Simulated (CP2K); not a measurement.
**C2H8Si (dimethylsilane) at PBE0/TZV2P-MOLOPT-PBE0-GTH (core potential)**

Aim: the energy change on altering one bond length of C2H8Si (dimethylsilane) at PBE0/TZV2P-MOLOPT-PBE0-GTH (core potential), from 2 runs. 

The results are computed with CP2K 2026.2.

2 further runs of the same task are left out: 1 that didn't finish, 1 set aside as unsound or not needed.

**Experimental background.**

From NIST CCCBDB, for the gas: dipole moment 0.75 D.

The results are compared with them further down.

## 1. Starting point

The species is C2H8Si (11 atoms), meant as a singlet with charge 0. As SMILES, `C[SiH2]C`. Geometry: relaxed at PBE0-D4/def2-TZVP.

Bond lengths: C1–Si2 1.872 Å, Si2–C3 1.872 Å, C1–H4 1.092 Å, C1–H5 1.093 Å, C1–H6 1.093 Å, Si2–H7 1.491 Å, Si2–H8 1.491 Å, C3–H9 1.093 Å, C3–H10 1.092 Å, C3–H11 1.093 Å. Some angles: C1–Si2–C3 111.5°, C1–Si2–H7 109.5°, C1–Si2–H8 109.5°, C3–Si2–H7 109.5°, C3–Si2–H8 109.5°, Si2–C1–H4 111.0°, Si2–C1–H5 110.9°, Si2–C1–H6 110.9°, Si2–C3–H9 110.9°, Si2–C3–H10 111.0°.

## 2. The energy at PBE0/TZV2P-MOLOPT-PBE0-GTH (core potential)

Contents of run.inp:

```
&GLOBAL
    PROJECT_NAME run
    RUN_TYPE ENERGY
    PRINT_LEVEL MEDIUM
&END GLOBAL

&FORCE_EVAL
    METHOD Quickstep
    &DFT
        BASIS_SET_FILE_NAME BASIS_MOLOPT_UZH
        BASIS_SET_FILE_NAME BASIS_ADMM_UZH
        POTENTIAL_FILE_NAME POTENTIAL_UZH
        CHARGE 0
        MULTIPLICITY 1
        ! Quickstep
        &QS
            METHOD GPW
            EPS_DEFAULT 1.0E-10
        &END QS
        ! plane-wave cutoff in Ry
        &MGRID
            CUTOFF 400
            REL_CUTOFF 50
            NGRIDS 4
        &END MGRID
        &POISSON
            PERIODIC NONE
            POISSON_SOLVER MULTIPOLE
        &END POISSON
        ! SCF settings
        &SCF
            SCF_GUESS ATOMIC
            EPS_SCF 1.0E-06
            MAX_SCF 150
            ADDED_MOS 5
            &DIAGONALIZATION
                ALGORITHM STANDARD
            &END DIAGONALIZATION
            &MIXING
                METHOD DIRECT_P_MIXING
                ALPHA 0.4
            &END MIXING
        &END SCF
        ! functional
        &XC
            &XC_FUNCTIONAL
                &PBE
                    SCALE_X 0.75
                    SCALE_C 1.0
                &END PBE
            &END XC_FUNCTIONAL
            ! exact exchange
            &HF
                FRACTION 0.25
                &SCREENING
                    EPS_SCHWARZ 1.0E-09
                    SCREEN_ON_INITIAL_P F
                &END SCREENING
                &INTERACTION_POTENTIAL
                    POTENTIAL_TYPE COULOMB
                &END INTERACTION_POTENTIAL
                &MEMORY
                    MAX_MEMORY 1050
                &END MEMORY
            &END HF
        &END XC
        &AUXILIARY_DENSITY_MATRIX_METHOD
            ADMM_TYPE ADMMS
            EXCH_CORRECTION_FUNC PBEX
        &END AUXILIARY_DENSITY_MATRIX_METHOD
        ! extra output
        &PRINT
            &MOMENTS
                PERIODIC F
                REFERENCE COM
                MAX_MOMENT 1
            &END MOMENTS
            &MO ON
                ENERGIES T
                OCCUPATION_NUMBERS T
                NDIGITS 6
                &EACH
                    QS_SCF 0
                &END EACH
                ADD_LAST NUMERIC
            &END MO
            &HIRSHFELD OFF
            &END HIRSHFELD
        &END PRINT
    &END DFT
    ! atoms, cell and kinds
    &SUBSYS
        ! box in angstrom
        &CELL
            ABC [angstrom] 11.1 10.2 10
            PERIODIC NONE
        &END CELL
        &COORD
            C     -1.050200     0.967200    -0.661200
            Si    -0.309200    -0.653200    -0.087600
            C      1.346600    -0.392300     0.745700
            H     -2.015800     0.806900    -1.146100
            H     -0.391700     1.464600    -1.377800
            H     -1.204900     1.644900     0.182100
            H     -0.139900    -1.564200    -1.256100
            H     -1.245100    -1.319300     0.863300
            H      2.058200     0.075200     0.060400
            H      1.772600    -1.342000     1.077400
            H      1.244800     0.255200     1.620300
        &END COORD
        &TOPOLOGY
            &CENTER_COORDINATES
            &END CENTER_COORDINATES
        &END TOPOLOGY
        &KIND C
            BASIS_SET ORB TZV2P-MOLOPT-PBE0-GTH-q4
            BASIS_SET AUX_FIT admm-tzp-q4
            POTENTIAL GTH-PBE0-q4
        &END KIND
        &KIND Si
            BASIS_SET ORB TZV2P-MOLOPT-PBE0-GTH-q4
            BASIS_SET AUX_FIT admm-tzp-q4
            POTENTIAL GTH-PBE0-q4
        &END KIND
        &KIND H
            BASIS_SET ORB TZV2P-MOLOPT-PBE0-GTH-q1
            BASIS_SET AUX_FIT admm-tzp-q1
            POTENTIAL GTH-PBE0-q1
        &END KIND
    &END SUBSYS
&END FORCE_EVAL
```

Started as:

```bash
$ OMP_NUM_THREADS=1 cp2k.psmp -i run.inp > run.out 2>&1
```

The log of the run:

```text
CP2K| version string:                                       CP2K version 2026.2
[...]
 GLOBAL| Method name                                                        CP2K
[...]
 GLOBAL| Run type                                                         ENERGY
[...]
 DFT| Spin restricted Kohn-Sham (RKS) calculation                            RKS
 DFT| Multiplicity                                                             1
[...]
 DFT| Charge                                                                   0
[...]
 FUNCTIONAL| PBE:
 QS| Method:                                                                 GPW
[...]
 QS| Density cutoff [a.u.]:                                                200.0
[...]
 QS| Relative density cutoff [a.u.]:                                        25.0
[...]
                             - Atoms:                                         11
[...]
                             - Spherical basis functions:                    199
[...]
 Number of electrons:                                                         20
[...]
     1 P_Mix/Diag. 0.40E+00    4.7     2.88693763       -17.7248452678 -1.77E+01
[...]
    15 DIIS/Diag.  0.92E-06    3.1     0.00000064       -20.0939172274 -1.22E-12
  *** SCF run converged in    15 steps ***
[...]
  Overlap energy of the core charge distribution:               0.00000199699468
  Self energy of the core charge distribution:                -47.91426882170498
  Core Hamiltonian energy:                                     14.53206548176160
  Hartree energy:                                              20.88246924071172
  Exchange-correlation energy:                                 -5.84487508328141
  Hartree-Fock Exchange energy:                                -1.74931004189990
  Total energy:                                               -20.09391722741829
[...]
                     Mulliken Population Analysis
 #  Atom  Element  Kind  Atomic population                           Net charge
       1     C        1          4.342769                             -0.342769
       2     Si       2          3.540771                              0.459229
       3     C        1          4.342836                             -0.342836
       4     H        3          0.929614                              0.070386
       5     H        3          0.934695                              0.065305
       6     H        3          0.934549                              0.065451
       7     H        3          1.087916                             -0.087916
       8     H        3          1.087966                             -0.087966
       9     H        3          0.934644                              0.065356
      10     H        3          0.929611                              0.070389
      11     H        3          0.934629                              0.065371
 # Total charge                             20.000000                 -0.000000
[...]
  Dipole moment [Debye]
    X=  0.3444011E+00 Y=  0.7127526E+00 Z=  0.9787935E-01  Total=      0.7976269
 ENERGY| Total FORCE_EVAL ( QS ) energy [hartree]            -20.093917227418288
[...]
```

It took 51 s on 1 thread of Arm Neoverse V1, shared host; peak memory 1 GiB.

## 3. The distorted shape at the same level

Contents of job.inp:

```
&GLOBAL
  PROJECT job
  RUN_TYPE ENERGY
  PRINT_LEVEL MEDIUM
&END GLOBAL

&FORCE_EVAL
  METHOD Quickstep
  &DFT
    BASIS_SET_FILE_NAME BASIS_MOLOPT_UZH
    BASIS_SET_FILE_NAME BASIS_ADMM_UZH
    POTENTIAL_FILE_NAME POTENTIAL_UZH
    &QS
      METHOD GPW
      EPS_DEFAULT 1.0E-10
    &END QS
    &MGRID
      CUTOFF 400
      REL_CUTOFF 50
      NGRIDS 4
    &END MGRID
    # cluster boundary conditions
    &POISSON
      PERIODIC NONE
      POISSON_SOLVER MULTIPOLE
    &END POISSON
    # SCF settings
    &SCF
      SCF_GUESS ATOMIC
      EPS_SCF 1.0E-06
      MAX_SCF 30
      &OT
        MINIMIZER DIIS
        PRECONDITIONER FULL_SINGLE_INVERSE
      &END OT
      &OUTER_SCF
        EPS_SCF 1.0E-06
        MAX_SCF 10
      &END OUTER_SCF
    &END SCF
    &XC
      &XC_FUNCTIONAL
        &PBE
          SCALE_X 0.75
          SCALE_C 1.0
        &END PBE
      &END XC_FUNCTIONAL
      &HF
        FRACTION 0.25
        &SCREENING
          EPS_SCHWARZ 1.0E-09
        &END SCREENING
        &MEMORY
          MAX_MEMORY 1050
        &END MEMORY
      &END HF
    &END XC
    &AUXILIARY_DENSITY_MATRIX_METHOD
      ADMM_TYPE ADMMS
      EXCH_CORRECTION_FUNC PBEX
    &END AUXILIARY_DENSITY_MATRIX_METHOD
    &PRINT
      &MOMENTS
        PERIODIC F
        REFERENCE COM
        MAX_MOMENT 1
      &END MOMENTS
      &MO_CUBES
        NLUMO 5
        NHOMO -1
        WRITE_CUBE F
      &END MO_CUBES
      &HIRSHFELD OFF
      &END HIRSHFELD
    &END PRINT
  &END DFT
  # structure
  &SUBSYS
    # box in angstrom
    &CELL
      ABC 11.1 10.8 10
      PERIODIC NONE
    &END CELL
    &COORD
      C      4.478600     6.055760     4.217550
      Si     5.219600     4.435360     4.791150
      C      6.875400     4.696260     5.624450
      H      3.513000     5.895460     3.732650
      H      5.137100     6.553160     3.500950
      H      4.200135     7.275640     5.735517
      H      5.388900     3.524360     3.622650
      H      4.283700     3.769260     5.742050
      H      7.587000     5.163760     4.939150
      H      7.301400     3.746560     5.956150
      H      6.773600     5.343760     6.499050
    &END COORD
    &KIND C
      BASIS_SET ORB TZV2P-MOLOPT-PBE0-GTH-q4
      BASIS_SET AUX_FIT admm-tzp-q4
      POTENTIAL GTH-PBE0-q4
    &END KIND
    &KIND Si
      BASIS_SET ORB TZV2P-MOLOPT-PBE0-GTH-q4
      BASIS_SET AUX_FIT admm-tzp-q4
      POTENTIAL GTH-PBE0-q4
    &END KIND
    &KIND H
      BASIS_SET ORB TZV2P-MOLOPT-PBE0-GTH-q1
      BASIS_SET AUX_FIT admm-tzp-q1
      POTENTIAL GTH-PBE0-q1
    &END KIND
  &END SUBSYS
&END FORCE_EVAL
```

Started as:

```bash
$ OMP_NUM_THREADS=1 cp2k.psmp -i job.inp > job.out 2>&1
```

The log of the run:

```text
CP2K| version string:                                       CP2K version 2026.2
[...]
 GLOBAL| Method name                                                        CP2K
[...]
 GLOBAL| Run type                                                         ENERGY
[...]
 DFT| Spin restricted Kohn-Sham (RKS) calculation                            RKS
 DFT| Multiplicity                                                             1
[...]
 DFT| Charge                                                                   0
[...]
 FUNCTIONAL| PBE:
 QS| Method:                                                                 GPW
[...]
 QS| Density cutoff [a.u.]:                                                200.0
[...]
 QS| Relative density cutoff [a.u.]:                                        25.0
[...]
                             - Atoms:                                         11
[...]
                             - Spherical basis functions:                    199
[...]
 Number of electrons:                                                         20
[...]
     1 OT DIIS     0.80E-01    5.1     0.08924374       -17.7708126564 -1.78E+01
[...]
     4 OT DIIS     0.80E-01    3.4     0.00000055       -19.9653905078 -3.28E-10
  *** SCF run converged in     4 steps ***
[...]
  Overlap energy of the core charge distribution:               0.00000166953059
  Self energy of the core charge distribution:                -47.91426882170498
  Core Hamiltonian energy:                                     14.15415141212640
  Hartree energy:                                              21.20771612187439
  Exchange-correlation energy:                                 -5.71302689900144
  Hartree-Fock Exchange energy:                                -1.69996399060776
  Total energy:                                               -19.96539050778279
[...]
                     Mulliken Population Analysis
 #  Atom  Element  Kind  Atomic population                           Net charge
       1     C        1          4.361279                             -0.361279
       2     Si       2          3.567593                              0.432407
       3     C        1          4.335216                             -0.335216
       4     H        3          0.908468                              0.091532
       5     H        3          0.911061                              0.088939
       6     H        3          0.958870                              0.041130
       7     H        3          1.080563                             -0.080563
       8     H        3          1.082779                             -0.082779
       9     H        3          0.934908                              0.065092
      10     H        3          0.930277                              0.069723
      11     H        3          0.928986                              0.071014
 # Total charge                             20.000000                  0.000000
[...]
  Dipole moment [Debye]
    X=  0.5360034E+00 Y=  0.7253564E-01 Z= -0.4405638E+00  Total=      0.6976085
[...]
 HOMO - LUMO gap [eV] :    6.091017
 ENERGY| Total FORCE_EVAL ( QS ) energy [hartree]            -19.965390507782786
[...]
```

It took 2.1 min on 1 thread of Arm Neoverse V1, shared host; peak memory 1.1 GiB.

## 4. What came out

Level: PBE0/TZV2P-MOLOPT-PBE0-GTH (core potential).

```
                                                         quantity         value
                                        first shape: total energy  -20.09392 Eh
                                       first shape: dipole moment        0.80 D
                                         first shape: HOMO energy      -8.80 eV
                                         first shape: LUMO energy       1.25 eV
                                       first shape: HOMO–LUMO gap      10.05 eV
                                    distorted shape: total energy  -19.96539 Eh
                                   distorted shape: dipole moment        0.70 D
                                     distorted shape: HOMO energy      -8.01 eV
                                     distorted shape: LUMO energy      -1.92 eV
                                   distorted shape: HOMO–LUMO gap       6.09 eV
energy change with the C1–H6 bond stretched from 1.093 to 1.967 Å      3.497 eV
```

With the C1–H6 bond stretched from 1.093 to 1.967 Å the energy rises by 3.50 eV (337 kJ/mol). A restricted reference can't describe the breaking bond well at this length. Experiment gives 0.75 D for the dipole moment (NIST CCCBDB), so the computed value is 0.05 D (6 %) too high.
